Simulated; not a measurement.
Band gap of chalcopyrite ZnSnSb₂ (structure not from a measured cell) at several levels of theory

The reference, 0.4 eV (measured, temperature not stated, not corrected to a static lattice; as tabulated in Kim et al. (2020), doi:10.1038/s41597-020-00723-8), is not set against levels without spin–orbit coupling, which matters for this solid.

```json
[
 {"level (code)": "LDA", "value (eV)": "0.00"},
 {"level (code)": "PBEsol+SOC", "value (eV)": "0.00"},
 {"level (code)": "r²SCAN+SOC", "value (eV)": "?"}
]
```

Problem. Some entries are withheld; supply them.

Solution. 
- r²SCAN+SOC, value (eV): 0.04 (direct)

Computed values are for a static lattice. Levels without +SOC have no spin–orbit coupling; where heavier elements are present it shifts gaps, mostly down, and can invert bands. A gap of zero means that the bands touch or overlap; how far they overlap is not shown.  Values are at the PBEsol cell. Cutoffs and k meshes differ between the levels. The program's density-functional and Hartree–Fock values are scalar-relativistic unless marked +SOC, with PAW data made under PBE.
